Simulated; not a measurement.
**BeSiH (quartet): one geometry, many settings at distance Si1–H3 = 1.489 Å**

What do other methods and options give for BeSiH (quartet) at this geometry, and how long do they take?

Program: an electronic-structure code, Gaussian basis. Level of theory: the settings change from run to run. These are calculated values, not measurements.

17 further runs of the same task are left out: 13 that didn't finish, 4 set aside as unsound or not needed. Runs told in other sessions of the task aren't counted.

## 1. The geometry

The geometry derives from a PBE0/def2-TZVP stationary point (not a proven minimum). One bond is set to the value named and the two fragments are kept rigid.

3 atoms, charge 0, spin multiplicity 4.

Atoms are counted from 1 here; the program's logs count them from 0.

Bond lengths: Si1–Be2 2.079 Å, Si1–H3 1.489 Å. Angles: Be2–Si1–H3 180.0°.

## 2. MP2 on ROHF/def2-SVP

in.yaml reads:

```yaml
crystal:
  periodic: [false, false, false]
  atoms:
    - {symbol: Si, position_ang: [0.000000, 0.000000, 0.196700]}
    - {symbol: Be, position_ang: [0.000000, 0.000000, -1.882500]}
    - {symbol: H, position_ang: [0.000000, 0.000000, 1.685800]}
basis:
  gaussian: {orbitals: def2-SVP}
magnetization: {spin_polarized: false, initial_magnetization: 3}
correlation: {method: mp2, electrons: outside_noble_gas}
scf: {lower_state_search: off}
```

The run is started by

```bash
dft run in.yaml --threads 1 --pin off --events-out ev --progress --plain --max-ram 2393MiB
```

The log of the run:

```text
Functional definition: HF
  name "HF"
  cite "Fock, Z. Phys. 61, 126 (1930) doi:10.1007/BF01340294"
  parent pbe
  exchange = exact_x
  correlation = 0
these checks for a lower state are left out or cut short: stability, starts, cluster_reference, orbital_swaps, neighbouring_geometries, increment
347 factors; integrals over basis functions are off by at most 1.3e-3 eV
mean field evaluation 1: about -8268.9790 eV, gradient 7.2e0 eV
mean field evaluation 2: about -8269.0201 eV, gradient 7.3e0 eV
mean field evaluation 4: about -8270.1308 eV, gradient 1.2e0 eV
mean field evaluation 8: about -8270.1743 eV, gradient 6.9e-2 eV
mean field -8270.17436113 eV, -303.9233020460 hartree, gradient 9.2e-6 eV, S^2 3.750000; 0 other end points of the search recorded, 0 dependent functions left out
6 core orbitals not correlated: weight in the atoms' cores, before any rotation towards them, 1.000 or more for the frozen orbitals, at most 0.000 for the correlated occupied ones
reference -8270.17436113 eV, -303.9233020460 hartree; 5, 2 occupied and 21, 24 virtual orbitals, 347 factors
second order -2.23080180 eV of doubles, -0.08209612 eV of singles
Total energy: -8272.48725905 eV, -304.0082994769 hartree
Checks for a lower state left out: stability, starts, cluster_reference, orbital_swaps, neighbouring_geometries, increment
```

Wall time 0.15 s (1 thread of Arm Neoverse V1, shared host).

## 3. NEVPT2(5,7)/STO-3G

in.yaml: that of step 2 with these lines changed.

```diff
@@ -7,5 +7,5 @@
 basis:
-  gaussian: {orbitals: def2-SVP}
+  gaussian: {orbitals: STO-3G, point_charges: [{charge: -0.50, position_ang: [2.798, -0.247, 0.099]}]}
 magnetization: {spin_polarized: false, initial_magnetization: 3}
-correlation: {method: mp2, electrons: outside_noble_gas}
+correlation: {method: sc_nevpt2, electrons: all, active_space: {window: {electrons: 5, orbitals: 7}, states: [{multiplicity: 4, weights: [1, 1]}, {multiplicity: 6, weights: [1]}], root: 0}}
 scf: {lower_state_search: off}
```

Launched as before.

The log of the run (excerpt; [...] marks lines left out):

```text
Functional definition: HF
  name "HF"
  cite "Fock, Z. Phys. 61, 126 (1930) doi:10.1007/BF01340294"
  parent pbe
[...]
233 factors; integrals over basis functions are off by at most 1.3e-7 eV
[...]
mean field -8176.25195000 eV, -300.4717170999 hartree, gradient 2.6e-6 eV, S^2 3.750000; 0 other end points of the search recorded, 0 dependent functions left out
reference -8176.25195000 eV, -300.4717170999 hartree; 11, 8 occupied and 4, 7 virtual orbitals, 233 factors
state -8177.42822026 eV, -300.5149442347 hartree
state -8174.08840495 eV, -300.3922082859 hartree
state -8177.42822026 eV, -300.5149442347 hartree; corrected -8177.92545725 eV, -300.5332173569 hartree
state -8174.08840495 eV, -300.3922082859 hartree; corrected -8174.57329736 eV, -300.4100277531 hartree
state -8170.55143695 eV, -300.2622271094 hartree
state -8170.55143695 eV, -300.2622271094 hartree; corrected -8171.02980271 eV, -300.2798067267 hartree
Total energy: -8177.92545725 eV, -300.5332173569 hartree
Checks for a lower state left out: stability, starts, cluster_reference, orbital_swaps, neighbouring_geometries, increment
```

It took 0.48 s on 1 thread of Arm Neoverse V1, shared host.

From the report: 245 determinants; active occupations (of the averaged states) 1.63, 1.00, 0.99, 0.67, 0.66, 0.02, 0.02.

## 4. CASSCF(3,6)/def2-SVPD

in.yaml reads:

```yaml
crystal:
  periodic: [false, false, false]
  atoms:
    - {symbol: Si, position_ang: [0.000000, 0.000000, 0.196700]}
    - {symbol: Be, position_ang: [0.000000, 0.000000, -1.882500]}
    - {symbol: H, position_ang: [0.000000, 0.000000, 1.685800]}
basis:
  gaussian: {orbitals: def2-SVPD}
magnetization: {spin_polarized: false, initial_magnetization: 3}
correlation: {active_space: {window: {electrons: 3, orbitals: 6}}}
scf: {lower_state_search: full}
```

Same command.

The log of the run:

```text
Functional definition: HF
  name "HF"
  cite "Fock, Z. Phys. 61, 126 (1930) doi:10.1007/BF01340294"
  parent pbe
  exchange = exact_x
  correlation = 0
463 factors; integrals over basis functions are off by at most 1.1e-3 eV
mean field evaluation 1: about -8268.9444 eV, gradient 7.4e0 eV
mean field evaluation 2: about -8268.9889 eV, gradient 7.5e0 eV
mean field evaluation 4: about -8270.1760 eV, gradient 1.3e0 eV
mean field evaluation 8: about -8270.2293 eV, gradient 4.7e-1 eV
mean field evaluation 16: about -8270.2345 eV, gradient 1.2e-6 eV
mean field evaluation 32: about -8270.2341 eV, gradient 1.0e-1 eV
mean field evaluation 64: about -8270.2345 eV, gradient 1.8e-3 eV
mean field evaluation 96: about -8270.2345 eV, gradient 2.3e-6 eV
mean field -8270.23446315 eV, -303.9255107547 hartree, gradient 1.2e-6 eV, S^2 3.750000; 5 other end points of the search recorded, 0 dependent functions left out
reference -8270.23446315 eV, -303.9255107547 hartree; 11, 8 occupied and 33, 36 virtual orbitals, 463 factors
state -8270.39558995 eV, -303.9314320550 hartree
Total energy: -8270.39558995 eV, -303.9314320550 hartree
```

Wall time 2 s (1 thread of Arm Neoverse V1, shared host).

From the report: 20 determinants; active occupations 0.99, 0.99, 0.99, 0.01, 0.01, 0.01.

## 5. CCSD(T) on UHF/6-31G

in.yaml reads:

```yaml
crystal:
  periodic: [false, false, false]
  atoms:
    - {symbol: Si, position_ang: [0.000000, 0.000000, 0.196700]}
    - {symbol: Be, position_ang: [0.000000, 0.000000, -1.882500]}
    - {symbol: H, position_ang: [0.000000, 0.000000, 1.685800]}
basis:
  gaussian: {orbitals: 6-31G}
magnetization: {spin_polarized: true, initial_magnetization: 3}
correlation: {method: ccsd_t, electrons: all}
scf: {lower_state_search: light}
```

The command is unchanged.

The log of the run (excerpt; [...] marks lines left out):

```text
Functional definition: HF
  name "HF"
  cite "Fock, Z. Phys. 61, 126 (1930) doi:10.1007/BF01340294"
  parent pbe
[...]
297 factors; integrals over basis functions are off by at most 2.2e-4 eV
[...]
mean field -8272.36948664 eV, -304.0039714205 hartree, gradient 3.9e-6 eV, S^2 3.776265; 0 other end points of the search recorded, 0 dependent functions left out
reference -8272.36948664 eV, -304.0039714205 hartree; 11, 8 occupied and 13, 16 virtual orbitals, 297 factors
second order -1.22908910 eV of doubles, -0.00000000 eV of singles
cycle   1  -1.52109163 eV  change   -2.9e-1 eV  update   6.3e-2
[...]
cycle  10  -1.74312118 eV  change   -1.7e-5 eV  update   1.6e-5
perturbative correction -0.04465949 eV, -0.0016412059 hartree
Total energy: -8274.15726731 eV, -304.0696711483 hartree
```

Run time: 0.6 s. Hardware: 1 thread of Arm Neoverse V1, shared host.

From the report: ⟨S²⟩ of the determinant 3.776 (pure quartet: 3.75); correlation -1.7878 eV; T1 0.016; largest double amplitude 0.06.

## 6. HF (ROHF)/aug-cc-pVDZ

in.yaml reads:

```yaml
crystal:
  periodic: [false, false, false]
  atoms:
    - {symbol: Si, position_ang: [0.000000, 0.000000, 0.196700]}
    - {symbol: Be, position_ang: [0.000000, 0.000000, -1.882500]}
    - {symbol: H, position_ang: [0.000000, 0.000000, 1.685800]}
basis:
  gaussian: {orbitals: aug-cc-pVDZ, fitting: {mean_field: def2-universal-jkfit}}
magnetization: {spin_polarized: false, initial_magnetization: 3}
hamiltonian: {xc: hf}
output: {orbitals: {seedname: orbitals}}
```

Launched as before.

The log of the run:

```text
Functional definition: HF
  name "HF"
  cite "Fock, Z. Phys. 61, 126 (1930) doi:10.1007/BF01340294"
  parent pbe
  exchange = exact_x
  correlation = 0
197 factors; integrals over basis functions are off by at most 3.7e-1 eV
mean field evaluation 1: about -8271.8739 eV, gradient 7.5e0 eV
mean field evaluation 2: about -8272.9093 eV, gradient 3.5e0 eV
mean field evaluation 4: about -8273.2351 eV, gradient 6.5e-1 eV
mean field evaluation 8: about -8254.5820 eV, gradient 3.2e1 eV
mean field -8273.24373640 eV, -304.0360995066 hartree, gradient 2.1e-5 eV, S^2 3.750000; 0 other end points of the search recorded, 0 dependent functions left out
reference -8273.24373640 eV, -304.0360995066 hartree; 11, 8 occupied and 48, 51 virtual orbitals, 197 factors
Total energy: -8273.24373640 eV, -304.0360995066 hartree
```

Run time: 0.18 s. Hardware: 1 thread of Arm Neoverse V1, shared host.

## 7. HF (UHF)/def2-SVP

in.yaml reads:

```yaml
crystal:
  periodic: [false, false, false]
  atoms:
    - {symbol: Si, position_ang: [0.000000, 0.000000, 0.196700]}
    - {symbol: Be, position_ang: [0.000000, 0.000000, -1.882500]}
    - {symbol: H, position_ang: [0.000000, 0.000000, 1.685800]}
basis:
  gaussian: {orbitals: def2-SVP}
magnetization: {spin_polarized: true, initial_magnetization: 3}
hamiltonian: {xc: hf}
accuracy: high
scf: {lower_state_search: off}
output: {orbitals: {seedname: orbitals}}
```

Same command.

The log of the run:

```text
Functional definition: HF
  name "HF"
  cite "Fock, Z. Phys. 61, 126 (1930) doi:10.1007/BF01340294"
  parent pbe
  exchange = exact_x
  correlation = 0
these checks for a lower state are left out or cut short: stability, starts, cluster_reference, orbital_swaps, neighbouring_geometries, increment
590 factors; integrals over basis functions are off by at most 3.1e-9 eV
mean field evaluation 1: about -8268.9147 eV, gradient 7.0e0 eV
mean field evaluation 2: about -8268.9197 eV, gradient 7.0e0 eV
mean field evaluation 4: about -8270.2609 eV, gradient 1.6e0 eV
mean field evaluation 8: about -8270.3568 eV, gradient 6.0e-3 eV
mean field -8270.35677996 eV, -303.9300058143 hartree, gradient 5.5e-8 eV, S^2 3.786944; 0 other end points of the search recorded, 0 dependent functions left out
reference -8270.35677996 eV, -303.9300058143 hartree; 11, 8 occupied and 21, 24 virtual orbitals, 590 factors
Total energy: -8270.35677996 eV, -303.9300058143 hartree
Checks for a lower state left out: stability, starts, cluster_reference, orbital_swaps, neighbouring_geometries, increment
```

Run time: 0.21 s. Hardware: 1 thread of Arm Neoverse V1, shared host.

From the report: ⟨S²⟩ of the determinant 3.787 (pure quartet: 3.75).

## 8. MRCISD+Q(3,9)/6-31G

in.yaml reads:

```yaml
crystal:
  periodic: [false, false, false]
  atoms:
    - {symbol: Si, position_ang: [0.000000, 0.000000, 0.196700]}
    - {symbol: Be, position_ang: [0.000000, 0.000000, -1.882500]}
    - {symbol: H, position_ang: [0.000000, 0.000000, 1.685800]}
basis:
  gaussian: {orbitals: 6-31G, point_charges: [{charge: -1.00, position_ang: [2.704, 0.540, -0.703]}]}
magnetization: {spin_polarized: false, initial_magnetization: 3}
correlation: {method: fic_mrcisd_q, electrons: outside_noble_gas, active_space: {window: {electrons: 3, orbitals: 9}}}
```

Launched as before.

The log of the run (excerpt; [...] marks lines left out):

```text
Functional definition: HF
  name "HF"
  cite "Fock, Z. Phys. 61, 126 (1930) doi:10.1007/BF01340294"
  parent pbe
[...]
297 factors; integrals over basis functions are off by at most 2.2e-4 eV
[...]
mean field -8272.73365057 eV, -304.0173541983 hartree, gradient 3.6e-6 eV, S^2 3.750000; 0 other end points of the search recorded, 0 dependent functions left out
reference -8272.73365057 eV, -304.0173541983 hartree; 11, 8 occupied and 13, 16 virtual orbitals, 297 factors
state -8272.89184376 eV, -304.0231676906 hartree
contracted CI cycle   1: correlation 0.00000000 eV, 0.0000000000 hartree, residual 7.16e0 eV
contracted CI cycle   2: correlation -1.45139575 eV, -0.0533378099 hartree, residual 1.74e0 eV
contracted CI cycle   3: correlation -1.55655858 eV, -0.0572024728 hartree, residual 5.07e-1 eV
contracted CI cycle   4: correlation -1.56466918 eV, -0.0575005317 hartree, residual 1.58e-1 eV
contracted CI cycle   5: correlation -1.56553086 eV, -0.0575321979 hartree, residual 6.20e-2 eV
contracted CI cycle   6: correlation -1.56565555 eV, -0.0575367803 hartree, residual 2.06e-2 eV
contracted CI cycle   7: correlation -1.56566936 eV, -0.0575372877 hartree, residual 7.39e-3 eV
contracted CI cycle   8: correlation -1.56567103 eV, -0.0575373492 hartree, residual 2.76e-3 eV
contracted CI cycle   9: correlation -1.56567128 eV, -0.0575373581 hartree, residual 1.05e-3 eV
state -8272.89184376 eV, -304.0231676906 hartree; corrected -8274.55912420 eV, -304.0844391166 hartree
Total energy: -8274.55912420 eV, -304.0844391166 hartree
```

Wall time 4 s (1 thread of Arm Neoverse V1, shared host); peak memory 0.39 GiB.

From the report: 84 determinants; active occupations 0.99, 0.99, 0.99, 0.01, 0.01, 0.00, 0.00, 0.00, 0.00.

## 9. BCCD(T) on ROHF/6-31G

in.yaml reads:

```yaml
crystal:
  periodic: [false, false, false]
  atoms:
    - {symbol: Si, position_ang: [0.000000, 0.000000, 0.196700]}
    - {symbol: Be, position_ang: [0.000000, 0.000000, -1.882500]}
    - {symbol: H, position_ang: [0.000000, 0.000000, 1.685800]}
basis:
  gaussian: {orbitals: 6-31G}
magnetization: {spin_polarized: false, initial_magnetization: 3}
correlation: {method: bccd_t, electrons: valence}
scf: {lower_state_search: off}
```

The command is unchanged.

The log of the run (excerpt; [...] marks lines left out):

```text
Functional definition: HF
  name "HF"
  cite "Fock, Z. Phys. 61, 126 (1930) doi:10.1007/BF01340294"
  parent pbe
[...]
297 factors; integrals over basis functions are off by at most 2.2e-4 eV
[...]
mean field -8272.22850345 eV, -303.9987903839 hartree, gradient 1.3e-6 eV, S^2 3.750000; 0 other end points of the search recorded, 0 dependent functions left out
5 core orbitals not correlated, not the lowest: weight in the atoms' cores, before any rotation towards them, 1.000 or more for the frozen orbitals, at most 0.000 for the correlated occupied ones
reference -8272.22850345 eV, -303.9987903839 hartree; 6, 3 occupied and 13, 16 virtual orbitals, 297 factors
second order -1.18303614 eV of doubles, -0.06788724 eV of singles
cycle   1  -1.59772687 eV  change   -3.4e-1 eV  update   6.3e-2
[...]
cycle  11  -1.78458339 eV  change   -3.0e-6 eV  update   6.0e-6
perturbative correction -0.04695428 eV, -0.0017255379 hartree
Total energy: -8274.06004111 eV, -304.0660981515 hartree
Checks for a lower state left out: stability, starts, cluster_reference, orbital_swaps, neighbouring_geometries, increment
```

It took 0.57 s on 1 thread of Arm Neoverse V1, shared host.

From the report: correlation -1.8315 eV; largest double amplitude 0.06.

## 10. CASSCF(3,5)/STO-3G

in.yaml: that of step 9 with these lines changed.

```diff
@@ -7,5 +7,6 @@
 basis:
-  gaussian: {orbitals: 6-31G}
+  gaussian: {orbitals: STO-3G}
 magnetization: {spin_polarized: false, initial_magnetization: 3}
-correlation: {method: bccd_t, electrons: valence}
-scf: {lower_state_search: off}
+correlation: {active_space: {window: {electrons: 3, orbitals: 5}}}
+scf: {lower_state_search: light}
+output: {forces: true}
```

The command is unchanged.

The log of the run (excerpt; [...] marks lines left out):

```text
Functional definition: HF
  name "HF"
  cite "Fock, Z. Phys. 61, 126 (1930) doi:10.1007/BF01340294"
  parent pbe
[...]
164 factors; integrals over basis functions are off by at most 3.4e-4 eV
[...]
mean field -8176.09240003 eV, -300.4658537467 hartree, gradient 2.9e-6 eV, S^2 3.750000; 0 other end points of the search recorded, 0 dependent functions left out
reference -8176.09240003 eV, -300.4658537467 hartree; 11, 8 occupied and 4, 7 virtual orbitals, 164 factors
state -8176.35753984 eV, -300.4755974549 hartree
[...]
Total energy: -8176.35753984 eV, -300.4755974549 hartree
Atom 0 at     0.000000     0.000000     0.196700 Å, force     0.000000    -0.000000    -1.279553 eV/Å
Atom 1 at     0.000000     0.000000    -1.882500 Å, force    -0.000000     0.000000     2.748902 eV/Å
Atom 2 at     0.000000     0.000000     1.685800 Å, force     0.000000     0.000000    -1.469349 eV/Å
Dipole moment:     0.000000    -0.000000     0.486916 e Å
```

It took 0.21 s on 1 thread of Arm Neoverse V1, shared host.

From the report: 10 determinants; active occupations 1.00, 0.97, 0.97, 0.03, 0.03.

## 11. The runs in one table

```tsv
level	correlated	functions	energy (eV)	time
MP2 on ROHF/def2-SVP	outside noble gas	32	-8272.4873	0.15 s
NEVPT2(5,7)/STO-3G (lowest root of an average, beside a point charge)	all	15	-8177.9255	0.48 s
CASSCF(3,6)/def2-SVPD		44	-8270.3956	2 s
CCSD(T) on UHF/6-31G	all	24	-8274.1573	0.6 s
HF (ROHF)/aug-cc-pVDZ		59	-8273.2437	0.18 s
HF (UHF)/def2-SVP		32	-8270.3568	0.21 s
MRCISD+Q(3,9)/6-31G (beside a point charge)	outside noble gas	24	-8274.5591	4 s
BCCD(T) on ROHF/6-31G	valence	24	-8274.0600	0.57 s
CASSCF(3,5)/STO-3G		15	-8176.3575	0.21 s
```

## 12. Results

| quantity | value |
| --- | --- |
| runs | 9 |
| quickest | MP2 on ROHF/def2-SVP, 0.15 s |
| slowest | MRCISD+Q(3,9)/6-31G (beside a point charge), 4 s |

Total energies in different bases, with other cores or another treatment of relativity can't be set against each other. MRCISD+Q(3,9)/6-31G (beside a point charge) took 27 times as long as MP2 on ROHF/def2-SVP; the jobs differ in more than the method.
